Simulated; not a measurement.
# H₂S with CO₂: structure and interaction energy, part 3 of 4

Gaussian basis. Earlier steps stand in the parts before.

## Step 13: B97M-V/def2-TZVPPD

The inputs:

ab/in.yaml

```yaml
crystal:
  periodic: [false, false, false]
  atoms:
    - {symbol: S, position_ang: [0.441438, -0.554269, -1.543667]}
    - {symbol: H, position_ang: [0.666070, 0.722259, -1.889354]}
    - {symbol: H, position_ang: [-0.853352, -0.482191, -1.886882]}
    - {symbol: O, position_ang: [-0.997200, -0.606317, 1.773402]}
    - {symbol: C, position_ang: [-0.082907, 0.102466, 1.765519]}
    - {symbol: O, position_ang: [0.825951, 0.818051, 1.780983]}
basis:
  gaussian: {orbitals: "def2-TZVPPD.json"}
hamiltonian: {xc: {name: B97M-V}}
```

a/in.yaml

```yaml
crystal:
  periodic: [false, false, false]
  atoms:
    - {symbol: S, position_ang: [0.441438, -0.554269, -1.543667]}
    - {symbol: H, position_ang: [0.666070, 0.722259, -1.889354]}
    - {symbol: H, position_ang: [-0.853352, -0.482191, -1.886882]}
basis:
  gaussian:
    orbitals: "def2-TZVPPD.json"
    ghost_atoms:
      - {symbol: O, position_ang: [-0.997200, -0.606317, 1.773402]}
      - {symbol: C, position_ang: [-0.082907, 0.102466, 1.765519]}
      - {symbol: O, position_ang: [0.825951, 0.818051, 1.780983]}
hamiltonian: {xc: {name: B97M-V}}
```

b/in.yaml

```yaml
crystal:
  periodic: [false, false, false]
  atoms:
    - {symbol: O, position_ang: [-0.997200, -0.606317, 1.773402]}
    - {symbol: C, position_ang: [-0.082907, 0.102466, 1.765519]}
    - {symbol: O, position_ang: [0.825951, 0.818051, 1.780983]}
basis:
  gaussian:
    orbitals: "def2-TZVPPD.json"
    ghost_atoms:
      - {symbol: S, position_ang: [0.441438, -0.554269, -1.543667]}
      - {symbol: H, position_ang: [0.666070, 0.722259, -1.889354]}
      - {symbol: H, position_ang: [-0.853352, -0.482191, -1.886882]}
hamiltonian: {xc: {name: B97M-V}}
```

The same command starts each run, in its folder.

On the command line:

```bash
$ dft run in.yaml --threads 4 --pin off --events-out ev --progress --plain --max-ram 9574MiB
```

Output in ab, cut to the lines that bear on the results:

```text
Functional definition: B97M-V
  name "B97M-V"
  cite "Mardirossian & Head-Gordon, J. Chem. Phys. 142, 074111 (2015) doi:10.1063/1.4907719"
  cite "Becke, J. Chem. Phys. 107, 8554 (1997) doi:10.1063/1.475007"
  cite "Vydrov & Van Voorhis, J. Chem. Phys. 133, 244103 (2010) doi:10.1063/1.3521275"
  # Of w^i u^j: cxij and so on, Table III.
[...]
  gx(w, u) = cx00 + cx01*u + cx02*u^2 + (cx10 + cx11*u)*w
[...]
  gos(w, u) = cos00 + cos01*u + cos03*u^3 + cos10*w + cos32*w^3*u^2
[...]
      + integral(e_c_pw_mod_opposite_spin*gos(b97_w_opposite, b97_u_opposite)) + vv10(b, c)
978 factors; their error is unknown
[...]
mean field -15998.49344747 eV, -587.9337900260 hartree, gradient 3.5e-5 eV, S^2 0.000000; 0 other end points of the search recorded, 0 dependent functions left out
reference -15998.49354243 eV, -587.9337935159 hartree; 20, 20 occupied and 182, 182 virtual orbitals, 978 factors
Total energy: -15998.49354243 eV, -587.9337935159 hartree
```

Output in a, cut to the lines that bear on the results:

```text
[... 5 set-up lines as earlier in the session ...]
  # Of w^i u^j: cxij and so on, Table III.
[...]
  gx(w, u) = cx00 + cx01*u + cx02*u^2 + (cx10 + cx11*u)*w
[...]
  gos(w, u) = cos00 + cos01*u + cos03*u^3 + cos10*w + cos32*w^3*u^2
[...]
      + integral(e_c_pw_mod_opposite_spin*gos(b97_w_opposite, b97_u_opposite)) + vv10(b, c)
956 factors; their error is unknown
[...]
mean field -10865.59043781 eV, -399.3030836277 hartree, gradient 7.3e-5 eV, S^2 0.000000; 0 other end points of the search recorded, 0 dependent functions left out
reference -10865.59051385 eV, -399.3030864222 hartree; 9, 9 occupied and 193, 193 virtual orbitals, 956 factors
Total energy: -10865.59051385 eV, -399.3030864222 hartree
```

b printed, cut to the lines that bear on the results:

```text
[... 5 set-up lines as earlier in the session ...]
  # Of w^i u^j: cxij and so on, Table III.
[...]
  gx(w, u) = cx00 + cx01*u + cx02*u^2 + (cx10 + cx11*u)*w
[...]
  gos(w, u) = cos00 + cos01*u + cos03*u^3 + cos10*w + cos32*w^3*u^2
[...]
      + integral(e_c_pw_mod_opposite_spin*gos(b97_w_opposite, b97_u_opposite)) + vv10(b, c)
961 factors; their error is unknown
[...]
mean field -5132.82861454 eV, -188.6279724280 hartree, gradient 5.0e-5 eV, S^2 0.000000; 0 other end points of the search recorded, 0 dependent functions left out
reference -5132.82867787 eV, -188.6279747556 hartree; 11, 11 occupied and 191, 191 virtual orbitals, 961 factors
Total energy: -5132.82867787 eV, -188.6279747556 hartree
```

Wall times: 3.1 s (ab), 2.3 s (a), 2 s (b) on 4 threads of Intel Xeon Platinum 8488C, shared host.

E(ab) − E(a) − E(b) = -1.71 kcal/mol.

## Step 14: HSE06-D4/def2-TZVPPD

The same edit goes into each in.yaml of step 13 (ab, a, b):

```diff
-hamiltonian: {xc: {name: B97M-V}}
+hamiltonian: {xc: hse06, dispersion: d4}
```

Each run has its own folder and the same command.

On the command line:

```bash
$ dft run in.yaml --threads 4 --pin off --events-out ev --progress --plain --max-ram 9574MiB
```

ab printed, cut to the lines that bear on the results:

```text
Functional definition: HSE06
  name "HSE06"
  cite "Heyd, Scuseria & Ernzerhof, J. Chem. Phys. 118, 8207 (2003) doi:10.1063/1.1564060"
  cite "Krukau, Vydrov, Izmaylov & Scuseria, J. Chem. Phys. 125, 224106 (2006) doi:10.1063/1.2404663"
  cite "Heyd & Scuseria, J. Chem. Phys. 120, 7274 (2004) doi:10.1063/1.1668634"
  cite "Ernzerhof & Perdew, J. Chem. Phys. 109, 3313 (1998) doi:10.1063/1.476928"
[...]
1016 factors; their error is unknown
77 factors; integrals over basis functions are off by at most 2.8e-5 eV
[...]
mean field -15992.58262000 eV, -587.7165711233 hartree, gradient 1.7e-5 eV, S^2 0.000000; 0 other end points of the search recorded, 0 dependent functions left out
reference -15992.58268644 eV, -587.7165735648 hartree; 20, 20 occupied and 182, 182 virtual orbitals, 1016 factors
Total energy: -15992.64844322 eV, -587.7189900820 hartree
```

Output in a, cut to the lines that bear on the results:

```text
[... 6 set-up lines as earlier in the session ...]
[...]
994 factors; their error is unknown
74 factors; integrals over basis functions are off by at most 2.7e-5 eV
[...]
mean field -10864.30384191 eV, -399.2558021006 hartree, gradient 8.2e-6 eV, S^2 0.000000; 0 other end points of the search recorded, 0 dependent functions left out
reference -10864.30389436 eV, -399.2558040282 hartree; 9, 9 occupied and 193, 193 virtual orbitals, 994 factors
Total energy: -10864.31501430 eV, -399.2562126784 hartree
```

Output in b, cut to the lines that bear on the results:

```text
[... 6 set-up lines as earlier in the session ...]
[...]
961 factors; their error is unknown
78 factors; integrals over basis functions are off by at most 2.1e-5 eV
[...]
mean field -5128.23284544 eV, -188.4590810290 hartree, gradient 3.5e-5 eV, S^2 0.000000; 0 other end points of the search recorded, 0 dependent functions left out
reference -5128.23288975 eV, -188.4590826571 hartree; 11, 11 occupied and 191, 191 virtual orbitals, 961 factors
Total energy: -5128.25275634 eV, -188.4598127411 hartree
```

Times: 1.6 s (ab), 1.1 s (a), 1.1 s (b) on 4 threads of Intel Xeon Platinum 8488C, shared host.

E(ab) − E(a) − E(b) = -1.86 kcal/mol.

## Step 15: CCSD(T)/def2-TZVPPD

Each input of step 14 (ab, a, b) changes in the same lines:

```diff
-hamiltonian: {xc: hse06, dispersion: d4}
+correlation: {method: ccsd_t}
```

The same command starts each run, in its folder.

On the command line:

```bash
$ dft run in.yaml --threads 4 --pin off --events-out ev --progress --plain --max-ram 9574MiB
```

Output in ab, cut to the lines that bear on the results:

```text
Functional definition: HF
  name "HF"
  cite "Fock, Z. Phys. 61, 126 (1930) doi:10.1007/BF01340294"
[... 1 set-up line as earlier in the session ...]
[...]
1206 factors; integrals over basis functions are off by at most 9.4e-4 eV
[...]
mean field -15957.47161421 eV, -586.4262654595 hartree, gradient 5.5e-6 eV, S^2 0.000000; 0 other end points of the search recorded, 0 dependent functions left out
8 core orbitals not correlated: weight in the atoms' cores, before any rotation towards them, 1.000 or more for the frozen orbitals, at most 0.000 for the correlated occupied ones
reference -15957.47161421 eV, -586.4262654595 hartree; 12, 12 occupied and 182, 182 virtual orbitals, 1206 factors
second order -21.63351308 eV of doubles, -0.00000000 eV of singles
cycle   1  -21.26277995 eV  change    3.7e-1 eV  update   1.3e-1
[...]
cycle   8  -22.03820395 eV  change   -9.4e-6 eV  update   2.7e-5
perturbative correction -1.00869237 eV, -0.0370687609 hartree
Total energy: -15980.51851053 eV, -587.2732232775 hartree
```

Output in a, cut to the lines that bear on the results:

```text
[... 4 set-up lines as earlier in the session ...]
[...]
1212 factors; integrals over basis functions are off by at most 1.0e-3 eV
[...]
mean field -10849.41361761 eV, -398.7085964506 hartree, gradient 4.6e-6 eV, S^2 0.000000; 0 other end points of the search recorded, 0 dependent functions left out
5 core orbitals not correlated: weight in the atoms' cores, before any rotation towards them, 1.000 or more for the frozen orbitals, at most 0.000 for the correlated occupied ones
reference -10849.41361761 eV, -398.7085964506 hartree; 4, 4 occupied and 193, 193 virtual orbitals, 1212 factors
second order -5.24144161 eV of doubles, -0.00000000 eV of singles
cycle   1  -5.71922162 eV  change   -4.8e-1 eV  update   4.9e-2
[...]
cycle   9  -5.89870978 eV  change    2.7e-6 eV  update   4.1e-6
perturbative correction -0.22737237 eV, -0.0083557806 hartree
Total energy: -10855.53969977 eV, -398.9337258173 hartree
```

Output in b, cut to the lines that bear on the results:

```text
[... 4 set-up lines as earlier in the session ...]
[...]
1211 factors; integrals over basis functions are off by at most 9.3e-4 eV
[...]
mean field -5108.05317349 eV, -187.7174917631 hartree, gradient 1.5e-6 eV, S^2 0.000000; 0 other end points of the search recorded, 0 dependent functions left out
3 core orbitals not correlated: weight in the atoms' cores, before any rotation towards them, 1.000 or more for the frozen orbitals, at most 0.000 for the correlated occupied ones
reference -5108.05317349 eV, -187.7174917631 hartree; 8, 8 occupied and 191, 191 virtual orbitals, 1211 factors
second order -16.33333455 eV of doubles, -0.00000000 eV of singles
cycle   1  -15.49956233 eV  change    8.3e-1 eV  update   1.2e-1
[...]
cycle   8  -16.09462177 eV  change   -1.1e-5 eV  update   1.9e-5
perturbative correction -0.77182125 eV, -0.0283639079 hartree
Total energy: -5124.91961652 eV, -188.3373221118 hartree
```

They took 27 s (ab), 9.5 s (a), 16 s (b) on 4 threads of Intel Xeon Platinum 8488C, shared host; peak memory 2.6 GiB.

E(ab) − E(a) − E(b) = -1.37 kcal/mol.

## Step 16: MP2/def2-QZVPPD

ab/in.yaml: that of step 15 with these lines changed.

```diff
@@ -10,3 +10,3 @@
 basis:
-  gaussian: {orbitals: "def2-TZVPPD.json"}
-correlation: {method: ccsd_t}
+  gaussian: {orbitals: "def2-QZVPPD.json"}
+correlation: {method: mp2}
```

a/in.yaml: that of step 15 with these lines changed.

```diff
@@ -8,3 +8,3 @@
   gaussian:
-    orbitals: "def2-TZVPPD.json"
+    orbitals: "def2-QZVPPD.json"
     ghost_atoms:
@@ -13,2 +13,2 @@
       - {symbol: O, position_ang: [0.825951, 0.818051, 1.780983]}
-correlation: {method: ccsd_t}
+correlation: {method: mp2}
```

b/in.yaml: that of step 15 with these lines changed.

```diff
@@ -8,3 +8,3 @@
   gaussian:
-    orbitals: "def2-TZVPPD.json"
+    orbitals: "def2-QZVPPD.json"
     ghost_atoms:
@@ -13,2 +13,2 @@
       - {symbol: H, position_ang: [-0.853352, -0.482191, -1.886882]}
-correlation: {method: ccsd_t}
+correlation: {method: mp2}
```

One command serves all of them, each in its own folder.

On the command line:

```bash
$ dft run in.yaml --threads 4 --pin off --events-out ev --progress --plain --max-ram 9574MiB
```

ab printed, cut to the lines that bear on the results:

```text
[... 4 set-up lines as earlier in the session ...]
[...]
2031 factors; integrals over basis functions are off by at most 8.2e-4 eV
[...]
mean field -15957.97778369 eV, -586.4448668447 hartree, gradient 7.6e-6 eV, S^2 0.000000; 0 other end points of the search recorded, 0 dependent functions left out
8 core orbitals not correlated: weight in the atoms' cores, before any rotation towards them, 1.000 or more for the frozen orbitals, at most 0.000 for the correlated occupied ones
reference -15957.97778369 eV, -586.4448668447 hartree; 12, 12 occupied and 320, 320 virtual orbitals, 2031 factors
second order -23.23796777 eV of doubles, -0.00000000 eV of singles
Total energy: -15981.21575146 eV, -587.2988464091 hartree
```

Output in a, cut to the lines that bear on the results:

```text
[... 4 set-up lines as earlier in the session ...]
[...]
2031 factors; integrals over basis functions are off by at most 8.2e-4 eV
[...]
mean field -10849.71291573 eV, -398.7195954535 hartree, gradient 1.7e-6 eV, S^2 0.000000; 0 other end points of the search recorded, 0 dependent functions left out
5 core orbitals not correlated: weight in the atoms' cores, before any rotation towards them, 1.000 or more for the frozen orbitals, at most 0.000 for the correlated occupied ones
reference -10849.71291573 eV, -398.7195954535 hartree; 4, 4 occupied and 331, 331 virtual orbitals, 2031 factors
second order -5.65109130 eV of doubles, -0.00000000 eV of singles
Total energy: -10855.36400703 eV, -398.9272692284 hartree
```

Log of b, cut to the lines that bear on the results:

```text
[... 4 set-up lines as earlier in the session ...]
[...]
2030 factors; integrals over basis functions are off by at most 8.2e-4 eV
[...]
mean field -5108.25985558 eV, -187.7250871897 hartree, gradient 1.3e-6 eV, S^2 0.000000; 0 other end points of the search recorded, 0 dependent functions left out
3 core orbitals not correlated: weight in the atoms' cores, before any rotation towards them, 1.000 or more for the frozen orbitals, at most 0.000 for the correlated occupied ones
reference -5108.25985558 eV, -187.7250871897 hartree; 8, 8 occupied and 329, 329 virtual orbitals, 2030 factors
second order -17.52109882 eV of doubles, -0.00000000 eV of singles
Total energy: -5125.78095440 eV, -188.3689756950 hartree
```

Times: 7 s (ab), 5.5 s (a), 5.5 s (b) on 4 threads of Intel Xeon Platinum 8488C, shared host; peak memory 1.2 GiB.

Interaction energy, ab − a − b: -1.63 kcal/mol.

## Step 17: Hartree-Fock/STO-3G

ab/in.yaml: that of step 16 with these lines changed.

```diff
@@ -10,3 +10,3 @@
 basis:
-  gaussian: {orbitals: "def2-QZVPPD.json"}
-correlation: {method: mp2}
+  gaussian: {orbitals: STO-3G}
+hamiltonian: {xc: hf}
```

a/in.yaml: that of step 16 with these lines changed.

```diff
@@ -8,3 +8,3 @@
   gaussian:
-    orbitals: "def2-QZVPPD.json"
+    orbitals: STO-3G
     ghost_atoms:
@@ -13,2 +13,2 @@
       - {symbol: O, position_ang: [0.825951, 0.818051, 1.780983]}
-correlation: {method: mp2}
+hamiltonian: {xc: hf}
```

b/in.yaml: that of step 16 with these lines changed.

```diff
@@ -8,3 +8,3 @@
   gaussian:
-    orbitals: "def2-QZVPPD.json"
+    orbitals: STO-3G
     ghost_atoms:
@@ -13,2 +13,2 @@
       - {symbol: H, position_ang: [-0.853352, -0.482191, -1.886882]}
-correlation: {method: mp2}
+hamiltonian: {xc: hf}
```

One command serves all of them, each in its own folder.

On the command line:

```bash
$ dft run in.yaml --threads 4 --pin off --events-out ev --progress --plain --max-ram 9574MiB
```

Output in ab, cut to the lines that bear on the results:

```text
[... 4 set-up lines as earlier in the session ...]
[...]
331 factors; integrals over basis functions are off by at most 2.4e-5 eV
[...]
mean field -15765.62834731 eV, -579.3761554368 hartree, gradient 6.6e-5 eV, S^2 0.000000; 0 other end points of the search recorded, 0 dependent functions left out
reference -15765.62834731 eV, -579.3761554368 hartree; 20, 20 occupied and 6, 6 virtual orbitals, 331 factors
Total energy: -15765.62834731 eV, -579.3761554368 hartree
```

a printed, cut to the lines that bear on the results:

```text
[... 4 set-up lines as earlier in the session ...]
[...]
261 factors; integrals over basis functions are off by at most 1.4e-3 eV
[...]
mean field -10729.77415425 eV, -394.3119272664 hartree, gradient 3.1e-5 eV, S^2 0.000000; 0 other end points of the search recorded, 0 dependent functions left out
reference -10729.77415425 eV, -394.3119272664 hartree; 9, 9 occupied and 17, 17 virtual orbitals, 261 factors
Total energy: -10729.77415425 eV, -394.3119272664 hartree
```

Output in b, cut to the lines that bear on the results:

```text
[... 4 set-up lines as earlier in the session ...]
[...]
302 factors; integrals over basis functions are off by at most 2.2e-3 eV
[...]
mean field -5035.84384641 eV, -185.0638479379 hartree, gradient 9.3e-6 eV, S^2 0.000000; 0 other end points of the search recorded, 0 dependent functions left out
reference -5035.84384641 eV, -185.0638479379 hartree; 11, 11 occupied and 15, 15 virtual orbitals, 302 factors
Total energy: -5035.84384641 eV, -185.0638479379 hartree
```

They took 0.1 s (ab), 0.1 s (a), 0.1 s (b) on 4 threads of Intel Xeon Platinum 8488C, shared host.

E(ab) − E(a) − E(b) = -0.24 kcal/mol.

## Step 18: PBE-D4/STO-3G

Each input of step 17 (ab, a, b) changes in the same lines:

```diff
-hamiltonian: {xc: hf}
+hamiltonian: {xc: pbe, dispersion: d4}
```

One command serves all of them, each in its own folder.

On the command line:

```bash
$ dft run in.yaml --threads 4 --pin off --events-out ev --progress --plain --max-ram 9574MiB
```

Log of ab, cut to the lines that bear on the results:

```text
[... 4 set-up lines as earlier in the session ...]
[...]
331 factors; integrals over basis functions are off by at most 2.4e-5 eV
[...]
mean field -15797.67242984 eV, -580.5537537498 hartree, gradient 1.4e-5 eV, S^2 0.000000; 0 other end points of the search recorded, 0 dependent functions left out
reference -15797.67244467 eV, -580.5537542945 hartree; 20, 20 occupied and 6, 6 virtual orbitals, 331 factors
Total energy: -15797.75388515 eV, -580.5567471772 hartree
```

a printed, cut to the lines that bear on the results:

```text
[... 4 set-up lines as earlier in the session ...]
[...]
261 factors; integrals over basis functions are off by at most 1.4e-3 eV
[...]
mean field -10741.87855660 eV, -394.7567558483 hartree, gradient 2.0e-5 eV, S^2 0.000000; 0 other end points of the search recorded, 0 dependent functions left out
reference -10741.87857066 eV, -394.7567563650 hartree; 9, 9 occupied and 17, 17 virtual orbitals, 261 factors
Total energy: -10741.89360478 eV, -394.7573088586 hartree
```

Output in b, cut to the lines that bear on the results:

```text
[... 4 set-up lines as earlier in the session ...]
[...]
302 factors; integrals over basis functions are off by at most 2.2e-3 eV
[...]
mean field -5055.77434568 eV, -185.7962802768 hartree, gradient 1.0e-5 eV, S^2 0.000000; 0 other end points of the search recorded, 0 dependent functions left out
reference -5055.77435434 eV, -185.7962805951 hartree; 11, 11 occupied and 15, 15 virtual orbitals, 302 factors
Total energy: -5055.80109554 eV, -185.7972633160 hartree
```

Wall times: 0.2 s (ab), 0.2 s (a), 0.2 s (b) on 4 threads of Intel Xeon Platinum 8488C, shared host.

E(ab) − E(a) − E(b) = -1.36 kcal/mol.

## Step 19: B3LYP-D4/6-31G

ab/in.yaml: that of step 18 with these lines changed.

```diff
@@ -10,3 +10,3 @@
 basis:
-  gaussian: {orbitals: STO-3G}
-hamiltonian: {xc: pbe, dispersion: d4}
+  gaussian: {orbitals: 6-31G}
+hamiltonian: {xc: {name: B3LYP}, dispersion: d4}
```

a/in.yaml: that of step 18 with these lines changed.

```diff
@@ -8,3 +8,3 @@
   gaussian:
-    orbitals: STO-3G
+    orbitals: 6-31G
     ghost_atoms:
@@ -13,2 +13,2 @@
       - {symbol: O, position_ang: [0.825951, 0.818051, 1.780983]}
-hamiltonian: {xc: pbe, dispersion: d4}
+hamiltonian: {xc: {name: B3LYP}, dispersion: d4}
```

b/in.yaml: that of step 18 with these lines changed.

```diff
@@ -8,3 +8,3 @@
   gaussian:
-    orbitals: STO-3G
+    orbitals: 6-31G
     ghost_atoms:
@@ -13,2 +13,2 @@
       - {symbol: H, position_ang: [-0.853352, -0.482191, -1.886882]}
-hamiltonian: {xc: pbe, dispersion: d4}
+hamiltonian: {xc: {name: B3LYP}, dispersion: d4}
```

Each run has its own folder and the same command.

On the command line:

```bash
$ dft run in.yaml --threads 4 --pin off --events-out ev --progress --plain --max-ram 9574MiB
```

ab printed, cut to the lines that bear on the results:

```text
[... 6 set-up lines as earlier in the session ...]
[...]
481 factors; integrals over basis functions are off by at most 2.8e-4 eV
[...]
mean field -15996.27263650 eV, -587.8521767283 hartree, gradient 5.1e-5 eV, S^2 0.000000; 0 other end points of the search recorded, 0 dependent functions left out
reference -15996.27282809 eV, -587.8521837693 hartree; 20, 20 occupied and 24, 24 virtual orbitals, 481 factors
Total energy: -15996.40181186 eV, -587.8569238353 hartree
```

a printed, cut to the lines that bear on the results:

```text
[... 6 set-up lines as earlier in the session ...]
[...]
397 factors; integrals over basis functions are off by at most 1.3e-3 eV
[...]
mean field -10866.97353251 eV, -399.3539114206 hartree, gradient 6.6e-5 eV, S^2 0.000000; 0 other end points of the search recorded, 0 dependent functions left out
reference -10866.97370258 eV, -399.3539176705 hartree; 9, 9 occupied and 35, 35 virtual orbitals, 397 factors
Total energy: -10866.99813343 eV, -399.3548154876 hartree
```

b printed, cut to the lines that bear on the results:

```text
[... 6 set-up lines as earlier in the session ...]
[...]
444 factors; integrals over basis functions are off by at most 8.2e-4 eV
[...]
mean field -5129.26571024 eV, -188.4970381100 hartree, gradient 1.5e-5 eV, S^2 0.000000; 0 other end points of the search recorded, 0 dependent functions left out
reference -5129.26585152 eV, -188.4970433021 hartree; 11, 11 occupied and 33, 33 virtual orbitals, 444 factors
Total energy: -5129.30924284 eV, -188.4986379038 hartree
```

They took 0.4 s (ab), 0.25 s (a), 0.25 s (b) on 4 threads of Intel Xeon Platinum 8488C, shared host.

Interaction energy, ab − a − b: -2.18 kcal/mol.

(Part 3 of 4 ends here.)
